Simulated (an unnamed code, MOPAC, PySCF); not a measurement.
Ladder of methods for the band gap of cubic BN

Reference value: 6.2 eV (measured, 300 K, not corrected to a static lattice; as tabulated in arXiv:1206.3780).

```
level (code)                                   value (eV)  cell (Å³/atom)  difference (eV)
---------------------------------------  ----------------  --------------  ---------------
PM3 semi-empirical Hartree-Fock (MOPAC)             10.27            6.84            +4.07
LDA (unnamed code)                              4.36 (indirect)            5.91            -1.84
PBE (unnamed code)                              4.47 (indirect)            5.91            -1.73
revPBE (unnamed code)                           4.47 (indirect)            6.03            -1.73
PBEsol-D3(BJ) (unnamed code)                    4.31 (indirect)            5.80            -1.89
rVV10 (unnamed code)                            4.68 (indirect)            6.02            -1.52
r²SCAN (unnamed code)                           5.00 (indirect)            5.91            -1.20
HSE06-D3(BJ) (unnamed code)                     5.83 (indirect)            5.74            -0.37
PBE0-D3(BJ) (unnamed code)                      6.59 (indirect)            5.73            +0.39
r²SCANh (unnamed code)                          5.74 (indirect)            5.91            -0.46
Hartree–Fock (unnamed code)                    13.72 (indirect)            5.91            +7.52
QSGW@PBE (PySCF)                               7.00 ± 0.2            5.91            +0.80
```

Leaving aside PM3 semi-empirical Hartree-Fock (MOPAC) (doubt noted below): Once the reference is moved by up to 0.43 eV (a margin picked here for doubts on the reference and the settings, and for temperature and zero-point motion) and values within 0.03 eV count as equal, the nearest can be HSE06-D3(BJ) (-0.37 eV), PBE0-D3(BJ) (+0.39 eV) or r²SCANh (-0.46 eV). Farthest off among them: Hartree–Fock (+7.52 eV).

Semilocal Kohn–Sham gaps run low as a rule, and all computed gaps are for a static lattice, while measured ones hold electron–phonon shifts unless said otherwise.  A ± on a computed value is a rough bar: the spread of its extrapolation, a floor set from checks against published values, or a statistical error. PM3 semi-empirical Hartree-Fock (MOPAC): the gap is read on the k mesh or supercell of the run alone and can be too large. PM3 semi-empirical Hartree-Fock (MOPAC): the method was fitted mainly to molecules. PM3 semi-empirical Hartree-Fock (MOPAC): gaps of these semi-empirical methods are Hartree–Fock-like level differences, and their formation enthalpies are fitted 298 K values. Values are at the level's own relaxed cell; LDA at the measured cell; PBE at the measured cell; r²SCAN at the measured cell; r²SCANh at the measured cell; Hartree–Fock at the measured cell; QSGW@PBE at the measured cell. Cutoffs and k meshes differ between the levels. The unnamed code's density-functional and Hartree–Fock values are scalar-relativistic unless marked +SOC, with PAW data made under PBE.

Differences are worked out from the printed values.

The unnamed code is an electronic-structure program.
